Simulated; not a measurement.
A short materials screen. At a fixed gate capacitance, leakage is set by how thick the film may be and how fast states decay in it.

The yardstick is α-quartz SiO2. Target: an equivalent oxide thickness (EOT) of 0.8 nm, defined with 3.9 for SiO2. Assumed for all rows: a barrier of 0.5 times the gap and a tunnelling mass of 0.4 mₑ.

Computed with a plane-wave PAW program. gap: HSE06, on its own or a semilocal cell; ε₀, ε∞: r²SCAN, linear response, mean over directions (which differ by under 30 %). Cells of the HSE06 gaps: its own cell for KF, BaF2, KZnF3, KMgF3, CsBr, NaF, MgF2, MgH2; the r²SCAN cell for α-quartz SiO2.

Spin–orbit coupling is left out unless named; in separate runs it moves the gap by CsBr −0.17 eV (r²SCAN); it moves the gap of BaF2 by under 0.05 eV.

Model: thickness t = EOT × ε₀/3.9; decay constant k = 5.123 nm⁻¹ × √(m φ/eV); attenuation 2kt/ln 10 = 0.8686 k t decades.

| crystal | E_g (eV) | ε₀ (static) | ε∞ | measured gap (eV) | measured ε₀ | thickness (nm) | decay constant (1/nm) | attenuation (decades) |
|---|---|---|---|---|---|---|---|---|
| KF (rock salt) | 8.10 | 5.44 | 1.94 | 10.90 | – | 1.116 | 6.521 | 6.32 |
| α-quartz SiO2, reference | 7.78 | 4.47 | 2.38 | – | – | 0.9169 | 6.390 | 5.09 |
| BaF2 (fluorite) | 8.74 | 7.69 | 2.27 | 10.50 | – | 1.577 | 6.773 | 9.28 |
| KZnF3 (cubic perovskite) | 6.28 | 8.34 | 2.27 | – | 8.60 | 1.711 | 5.741 | 14.5 |
| KMgF3 (cubic perovskite) | 9.46 | 6.15 | 2.03 | – | – | 1.262 | 7.047 | 7.72 |
| CsBr (CsCl type) | 5.50 | 7.14 | 2.86 | 7.30 | 6.50 | 1.465 | 5.373 | 6.84 |
| NaF (rock salt) | 8.47 | 4.66 | 1.82 | 11.70 | – | 0.9559 | 6.668 | 5.54 |
| MgF2 (rutile) | 9.40 | 5.11 | 1.95 | 12.40 | – | 1.048 | 7.024 | 6.39 |
| MgH2 (rutile) | 4.84 | 9.30 | 3.63 | – | – | 1.908 | 5.040 | 8.35 |

Task: One entry in the column «attenuation (decades)» was worked out wrongly. Which, and what should it be?

Result: The row of KZnF3 shows 14.5. From its own inputs, attenuation: 0.8686 × 5.741 × 1.711 = 8.53 decades. The other rows agree with the rules.

With the correction: Ranking by attenuation, highest first: BaF2 (9.28 ± 1.3) ≈ KZnF3 (8.53 ± 1.2) ≈ MgH2 (8.35 ± 1.2) ≈ KMgF3 (7.72 ± 1.1) ≈ CsBr (6.84 ± 0.99) ≈ MgF2 (6.39 ± 0.92) ≈ KF (6.32 ± 0.91) ≈ NaF (5.54 ± 0.80) ≈ α-quartz SiO2 (5.09 ± 0.73). The ± follows from allowances picked for this note (gap 24 %, the root-mean-square miss of the measured rows, ε₀ 8 %), carried to first order and added in quadrature; ≈ joins neighbours closer than their two ± added in quadrature. At the edge of that rule, so that a last digit could turn the call: α-quartz SiO2 and KF. On this figure 7 of 8 candidates do clearly better than the reference.

Gap, computed minus measured: KF −2.80 eV, BaF2 −1.76 eV, CsBr −1.80 eV, NaF −3.23 eV, MgF2 −3.00 eV. ε₀, computed minus measured: KZnF3 −3 %, CsBr +10 %.

Real barriers are band offsets to the channel, which are not computed here, and gate films are mostly amorphous or polycrystalline. Soft polar modes that raise ε₀ also scatter channel carriers. HSE06 gaps come from coarse meshes and special points. Where several phases of a formula are at hand, those over 0.1 eV/atom above the lowest were not drawn (by r²SCAN where it compared them, else by the largest value; a layered or molecular lowest phase counts only with a dispersion term); other phases could lie lower still. Crystals of Pb, Bi, Tl or Hg, those whose gap spin–orbit coupling moves by over 0.3 eV, and those of Te, I or Sb with no such test at hand were not drawn. The rows are a sample and no shortlist: familiar crystals first, some related and some not, whatever their agreement with measurement; tables with many equal figures were not kept. Limits of the draw: gap over 3.5 eV, ε₀ under 150; for ε, a gap over 0.5 eV at its level, values under 300, no layered crystals; no unfamiliar magnets, and cubic perovskites only if shown or known to be stable. As a rule kept out of such tables: 4f compounds, open-shell compounds run without a Hubbard term, cells found unstable in the tests at hand, cells close to a higher symmetry, and runs set to a pressure or over 12 % in volume from the crystal's fullest run. A dash marks a value that is not given here.

A measured value of the kinds listed is shown where the reference table holds a checked lead value of that kind for the structure, not marked there as doubtful, approximate or recalled, whatever its agreement with ours; values from the Materials Project, the COD, web pages and sources after 2024 are not used, and direct gaps only where our runs find the gap direct. Measured values: KF gap (temperature not stated), NaF gap (temperature not stated), as given in Koller et al. 2013, arXiv:1304.4470. BaF2 gap (temperature not stated), MgF2 gap (temperature not stated), as given in Aguado et al. 1999, arXiv:cond-mat/9901145. KZnF3 ε₀ (room temperature), as given in Dubrovin et al. 2021, arXiv:2110.13026. CsBr gap (temperature not stated), as given in arXiv:cond-mat/9809176. CsBr ε₀ (temperature not stated), as given in Stupka 2014, arXiv:1601.08107. Differences from them hold thermal and zero-point effects unless the basis says static lattice.
